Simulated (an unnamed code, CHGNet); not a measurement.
How well does each level of theory give the cohesive energy of fcc Ni?

Reference value: 4.48 eV/atom (measured, static lattice: zero-point vibration energy added; as tabulated in Mejia-Rodriguez and Trickey (2018), arXiv:1807.09216).

```tsv
level (code)	value (eV/atom)	cell (Å³/atom)
CHGNet-r²SCAN (CHGNet)	…	10.53
LDA (unnamed code)	6.09	10.03
PBE (unnamed code)	4.76	10.89
r²SCAN (unnamed code)	4.65	10.52
HSE06 (unnamed code)	3.25	10.82
```

Question: Fill in the missing entries.

Answer: 
- CHGNet-r²SCAN (CHGNet), value (eV/atom): 4.91

Errors against the reference: CHGNet-r²SCAN +0.43 eV/atom, LDA +1.61 eV/atom, PBE +0.28 eV/atom, r²SCAN +0.17 eV/atom, HSE06 -1.23 eV/atom.

Leaving aside CHGNet-r²SCAN, which can be fitted to such values or carry a doubt: The best agreement in this table is that of r²SCAN (+0.17 eV/atom). LDA (+1.61 eV/atom) misses by most. Within 0.3 eV/atom: PBE, r²SCAN. LDA's large miss is its well-known overbinding of 3d metals.

Spin-polarised runs: LDA (parallel moments), PBE (parallel moments), r²SCAN (parallel moments), HSE06 (parallel moments). CHGNet-r²SCAN: free atoms can lie outside what these potentials were trained on. HSE06: the free atom's electronic state is in doubt. Each level is taken at its own relaxed cell. Cutoffs and k meshes differ between the levels. The unnamed code's density-functional and Hartree–Fock values are scalar-relativistic unless marked +SOC, with PAW data made under PBE.

Machine-learned potentials (CHGNet-r²SCAN) are trained on DFT data, which may include these solids.

Differences are worked out from the printed values.

The unnamed code is a program for electronic structure.
